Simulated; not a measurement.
**BH2O (doublet): from Hartree-Fock to the top rungs at distance O2–H4 = 2.097 Å, cc-pVDZ**

Aim: climb from Hartree-Fock through coupled cluster and multireference methods for BH2O (doublet) at one geometry and basis, and see what each rung misses.

Program: an electronic-structure code, Gaussian basis. Level of theory: cc-pVDZ, core rule «outside noble gas», up to 2 orbitals frozen. These are calculated values, not measurements.

The runs, in order: UHF; CCSD(T) on ROHF; CCSD(T) on UHF; BCCD(T) on ROHF; CISD; CCSDT(Q) on ROHF; CCSDT(Q) on UHF; CASSCF and MRCISD+Q, 3 electrons in 3 orbitals; CASSCF and NEVPT2, 3 electrons in 3 orbitals; CASSCF and MRCISD+Q, 11 electrons in 10 orbitals; CASSCF and NEVPT2, 11 electrons in 10 orbitals.

39 further runs of the same task are left out: 12 for a known fault of the program, 3 for a mislabelled method, 19 that didn't finish, 5 set aside as unsound or not needed.

## (1) The system

The geometry derives from a PBE0/def2-TZVP stationary point (not a proven minimum). One bond is set to the value named and the two fragments are kept rigid.

4 atoms, charge 0, spin multiplicity 2.

Atoms are counted from 1 here; the program's logs count them from 0.

Bond lengths: B1–O2 1.333 Å, B1–H3 1.201 Å. Angles: O2–B1–H3 121.0°.

In the tables R marks a restricted open-shell determinant and U an unrestricted one; 'valence' is the active space of 11 electrons in 10 orbitals; 'pair' is the active space of 3 electrons in 3 orbitals; energies count from the table's Hartree-Fock row.

## (2) UHF

in.yaml reads:

```yaml
crystal:
  periodic: [false, false, false]
  atoms:
    - {symbol: B, position_ang: [0.000000, -0.208986, 0.768185]}
    - {symbol: O, position_ang: [0.000000, 0.190174, -0.503703]}
    - {symbol: H, position_ang: [0.000000, 0.588415, 1.665832]}
    - {symbol: H, position_ang: [0.000000, -1.365561, -1.909797]}
basis:
  gaussian: {orbitals: cc-pVDZ}
magnetization: {spin_polarized: true, initial_magnetization: 1}
hamiltonian: {xc: hf}
output: {orbitals: {seedname: orbitals}}
```

Started as:

```bash
dft run in.yaml --threads 1 --pin off --events-out ev --progress --plain --max-ram 2393MiB
```

Log:

```text
Functional definition: HF
  name "HF"
  cite "Fock, Z. Phys. 61, 126 (1930) doi:10.1007/BF01340294"
  parent pbe
  exchange = exact_x
  correlation = 0
345 factors; integrals over basis functions are off by at most 1.1e-3 eV
mean field evaluation 1: about -2732.7327 eV, gradient 2.9e1 eV
mean field evaluation 2: about -2732.7350 eV, gradient 2.9e1 eV
mean field evaluation 4: about -2736.9945 eV, gradient 2.4e0 eV
mean field evaluation 8: about -2737.0958 eV, gradient 3.0e-1 eV
mean field evaluation 16: about -2737.3159 eV, gradient 6.7e-3 eV
mean field evaluation 32: about -2737.3157 eV, gradient 7.5e-2 eV
mean field evaluation 64: about -2737.0431 eV, gradient 1.6e0 eV
mean field evaluation 96: about -2734.9515 eV, gradient 1.4e0 eV
mean field evaluation 128: about -2737.1683 eV, gradient 1.3e0 eV
mean field -2737.39338257 eV, -100.5973513377 hartree, gradient 1.1e-5 eV, S^2 1.329589; 5 other end points of the search recorded, 0 dependent functions left out
reference -2737.39338257 eV, -100.5973513377 hartree; 8, 7 occupied and 30, 31 virtual orbitals, 345 factors
Total energy: -2737.39338257 eV, -100.5973513377 hartree
```

It took 0.45 s on 1 thread of Arm Neoverse V1, shared host.

From the report: ⟨S²⟩ of the determinant 1.330 (pure doublet: 0.75). The determinant is far from a pure spin state, so its energy mixes those of several spin states (harmless only where they are near-degenerate, as at dissociation).

## (3) CCSD(T) on ROHF

Changes to in.yaml since step 2:

```diff
@@ -9,4 +9,3 @@
   gaussian: {orbitals: cc-pVDZ}
-magnetization: {spin_polarized: true, initial_magnetization: 1}
-hamiltonian: {xc: hf}
-output: {orbitals: {seedname: orbitals}}
+magnetization: {spin_polarized: false, initial_magnetization: 1}
+correlation: {method: ccsd_t, electrons: outside_noble_gas}
```

Launched as before.

Log, shortened:

```text
Functional definition: HF
  name "HF"
  cite "Fock, Z. Phys. 61, 126 (1930) doi:10.1007/BF01340294"
  parent pbe
[...]
345 factors; integrals over basis functions are off by at most 1.1e-3 eV
[...]
mean field -2737.07522715 eV, -100.5856593414 hartree, gradient 3.3e-6 eV, S^2 0.750000; 0 other end points of the search recorded, 0 dependent functions left out
[...]
determinant -2737.07522715 eV, -100.5856593414 hartree, with singles and doubles -2745.19071844 eV, -100.8838981456 hartree
determinant -2736.69738272 eV, -100.5717738150 hartree, with singles and doubles -2745.18367277 eV, -100.8836392220 hartree
determinant -2736.69738272 eV, -100.5717738150 hartree, with singles and doubles -2745.18401446 eV, -100.8836517787 hartree
determinant -2737.07522715 eV, -100.5856593414 hartree, with singles and doubles -2745.19150804 eV, -100.8839271627 hartree
unrestricted determinant -2737.39338257 eV, -100.5973513377 hartree, S^2 1.3296
2 core orbitals not correlated: weight in the atoms' cores, before any rotation towards them, 1.000 or more for the frozen orbitals, at most 0.000 for the correlated occupied ones
reference -2737.07522715 eV, -100.5856593414 hartree; 6, 5 occupied and 30, 31 virtual orbitals, 345 factors
second order -8.02899522 eV of doubles, -0.00553314 eV of singles
cycle   1  -8.11629116 eV  change   -1.0e-5 eV  update   4.5e-6
perturbative correction -0.38595098 eV, -0.0141834371 hartree
Total energy: -2745.57746929 eV, -100.8981109770 hartree
```

Wall time 2.4 s (1 thread of Arm Neoverse V1, shared host).

From the report: correlation -8.5022 eV; T1 0.034; largest double amplitude 0.09.

## (4) CCSD(T) on UHF

Changes to in.yaml since step 3:

```diff
@@ -9,3 +9,3 @@
   gaussian: {orbitals: cc-pVDZ}
-magnetization: {spin_polarized: false, initial_magnetization: 1}
+magnetization: {spin_polarized: true, initial_magnetization: 1}
 correlation: {method: ccsd_t, electrons: outside_noble_gas}
```

Same command.

Log, shortened:

```text
Functional definition: HF
  name "HF"
  cite "Fock, Z. Phys. 61, 126 (1930) doi:10.1007/BF01340294"
  parent pbe
[...]
345 factors; integrals over basis functions are off by at most 1.1e-3 eV
[...]
mean field -2737.39338257 eV, -100.5973513377 hartree, gradient 1.7e-6 eV, S^2 1.329588; 17 other end points of the search recorded, 0 dependent functions left out
determinant -2737.39338257 eV, -100.5973513377 hartree, with singles and doubles -2745.10391745 eV, -100.8807082679 hartree
determinant -2737.31588290 eV, -100.5945032772 hartree, with singles and doubles -2745.10182688 eV, -100.8806314411 hartree
determinant -2737.08328881 eV, -100.5859556020 hartree, with singles and doubles -2745.19090210 eV, -100.8839048950 hartree
determinant -2736.03279238 eV, -100.5473505703 hartree, with singles and doubles -2742.31198301 eV, -100.7781065699 hartree
[...]
determinant -2733.89803538 eV, -100.4688996975 hartree, with singles and doubles -2743.43298516 eV, -100.8193026389 hartree
determinant -2737.39338257 eV, -100.5973513377 hartree, with singles and doubles -2745.18191709 eV, -100.8835747018 hartree
determinant -2737.31588290 eV, -100.5945032772 hartree, with singles and doubles -2745.17707158 eV, -100.8833966327 hartree
determinant -2737.08328881 eV, -100.5859556020 hartree, with singles and doubles -2745.19164132 eV, -100.8839320608 hartree
2 core orbitals not correlated: weight in the atoms' cores, before any rotation towards them, 1.000 or more for the frozen orbitals, at most 0.000 for the correlated occupied ones
reference -2737.08328881 eV, -100.5859556020 hartree; 6, 5 occupied and 30, 31 virtual orbitals, 345 factors
second order -8.02743566 eV of doubles, -0.00000000 eV of singles
cycle   1  -8.10836264 eV  change   -1.0e-5 eV  update   4.0e-6
perturbative correction -0.38591527 eV, -0.0141821247 hartree
Total energy: -2745.57756672 eV, -100.8981145577 hartree
```

Wall time 4.7 s (1 thread of Arm Neoverse V1, shared host).

From the report: ⟨S²⟩ of the determinant 0.751 (pure doublet: 0.75); correlation -8.4943 eV; T1 0.034; largest double amplitude 0.09.

## (5) BCCD(T) on ROHF

Changes to in.yaml since step 4:

```diff
@@ -9,3 +9,3 @@
   gaussian: {orbitals: cc-pVDZ}
-magnetization: {spin_polarized: true, initial_magnetization: 1}
-correlation: {method: ccsd_t, electrons: outside_noble_gas}
+magnetization: {spin_polarized: false, initial_magnetization: 1}
+correlation: {method: bccd_t, electrons: outside_noble_gas}
```

Same command.

Log, shortened:

```text
Functional definition: HF
  name "HF"
  cite "Fock, Z. Phys. 61, 126 (1930) doi:10.1007/BF01340294"
  parent pbe
[...]
345 factors; integrals over basis functions are off by at most 1.1e-3 eV
[...]
mean field -2737.07522715 eV, -100.5856593414 hartree, gradient 3.3e-6 eV, S^2 0.750000; 0 other end points of the search recorded, 0 dependent functions left out
[...]
determinant -2737.07522715 eV, -100.5856593414 hartree, with singles and doubles -2745.19071844 eV, -100.8838981456 hartree
determinant -2736.69738272 eV, -100.5717738150 hartree, with singles and doubles -2745.18367277 eV, -100.8836392220 hartree
determinant -2736.69738272 eV, -100.5717738150 hartree, with singles and doubles -2745.18401446 eV, -100.8836517787 hartree
determinant -2737.07522715 eV, -100.5856593414 hartree, with singles and doubles -2745.19150804 eV, -100.8839271627 hartree
unrestricted determinant -2737.39338257 eV, -100.5973513377 hartree, S^2 1.3296
2 core orbitals not correlated: weight in the atoms' cores, before any rotation towards them, 1.000 or more for the frozen orbitals, at most 0.000 for the correlated occupied ones
reference -2737.07522715 eV, -100.5856593414 hartree; 6, 5 occupied and 30, 31 virtual orbitals, 345 factors
second order -8.02899522 eV of doubles, -0.00553314 eV of singles
cycle   1  -8.01820233 eV  change    9.8e-2 eV  update   4.5e-2
[...]
cycle  12  -8.04816662 eV  change   -5.3e-6 eV  update   1.2e-5
perturbative correction -0.45150430 eV, -0.0165924771 hartree
Total energy: -2745.57489806 eV, -100.8980164864 hartree
```

Run time: 2.8 s. Hardware: 1 thread of Arm Neoverse V1, shared host.

From the report: correlation -8.4997 eV; largest double amplitude 0.09.

## (6) CISD

Changes to in.yaml since step 5:

```diff
@@ -10,2 +10,2 @@
 magnetization: {spin_polarized: false, initial_magnetization: 1}
-correlation: {method: bccd_t, electrons: outside_noble_gas}
+correlation: {active_space: {ras: {orbitals: [5, 1, 30], electrons: 11, max_holes: 2, max_particles: 2}, fixed_orbitals: true}}
```

Launched as before.

Log:

```text
Functional definition: HF
  name "HF"
  cite "Fock, Z. Phys. 61, 126 (1930) doi:10.1007/BF01340294"
  parent pbe
  exchange = exact_x
  correlation = 0
345 factors; integrals over basis functions are off by at most 1.1e-3 eV
mean field evaluation 1: about -2732.6533 eV, gradient 4.1e1 eV
mean field evaluation 2: about -2732.6556 eV, gradient 4.1e1 eV
mean field evaluation 4: about -2737.0148 eV, gradient 3.0e0 eV
mean field evaluation 8: about -2737.0752 eV, gradient 4.1e-3 eV
mean field -2737.07522715 eV, -100.5856593414 hartree, gradient 3.3e-6 eV, S^2 0.750000; 0 other end points of the search recorded, 0 dependent functions left out
reference -2737.07522715 eV, -100.5856593414 hartree; 8, 7 occupied and 30, 31 virtual orbitals, 345 factors
state -2744.58281352 eV, -100.8615580519 hartree
Total energy: -2744.58281352 eV, -100.8615580519 hartree
```

It took 1.3 s on 1 thread of Arm Neoverse V1, shared host.

From the report: 31,235 determinants.

## (7) CCSDT(Q) on ROHF

Changes to in.yaml since step 6:

```diff
@@ -10,2 +10,2 @@
 magnetization: {spin_polarized: false, initial_magnetization: 1}
-correlation: {active_space: {ras: {orbitals: [5, 1, 30], electrons: 11, max_holes: 2, max_particles: 2}, fixed_orbitals: true}}
+correlation: {method: ccsdt_q, electrons: outside_noble_gas}
```

The command is unchanged.

Log, shortened:

```text
Functional definition: HF
  name "HF"
  cite "Fock, Z. Phys. 61, 126 (1930) doi:10.1007/BF01340294"
  parent pbe
[...]
664 factors; integrals over basis functions are off by at most 1.9e-7 eV
[...]
mean field -2737.07531991 eV, -100.5856627506 hartree, gradient 3.2e-6 eV, S^2 0.750000; 0 other end points of the search recorded, 0 dependent functions left out
[...]
determinant -2737.07531991 eV, -100.5856627506 hartree, with singles and doubles -2745.19079651 eV, -100.8839010146 hartree
determinant -2736.69747841 eV, -100.5717773314 hartree, with singles and doubles -2745.18375069 eV, -100.8836420855 hartree
determinant -2736.69747841 eV, -100.5717773314 hartree, with singles and doubles -2745.18409242 eV, -100.8836546437 hartree
determinant -2737.07531991 eV, -100.5856627506 hartree, with singles and doubles -2745.19158571 eV, -100.8839300171 hartree
unrestricted determinant -2737.39346879 eV, -100.5973545063 hartree, S^2 1.3296
2 core orbitals not correlated: weight in the atoms' cores, before any rotation towards them, 1.000 or more for the frozen orbitals, at most 0.000 for the correlated occupied ones
reference -2737.07531991 eV, -100.5856627506 hartree; 6, 5 occupied and 30, 31 virtual orbitals, 664 factors
second order -8.02900569 eV of doubles, -0.00553331 eV of singles
cycle   1  -7.53953404 eV  change    5.0e-1 eV  update   1.7e-1
[...]
cycle  24  -8.52265951 eV  change   -1.8e-7 eV  update   5.8e-7
perturbative correction -0.02810753 eV, -0.0010329328 hartree
Total energy: -2745.62608696 eV, -100.8998976436 hartree
```

Run time: 27 s. Hardware: 1 thread of Arm Neoverse V1, shared host; peak memory 0.41 GiB.

From the report: correlation -8.5508 eV; T1 0.033; largest double amplitude 0.11.

[end of part 1 of 2]
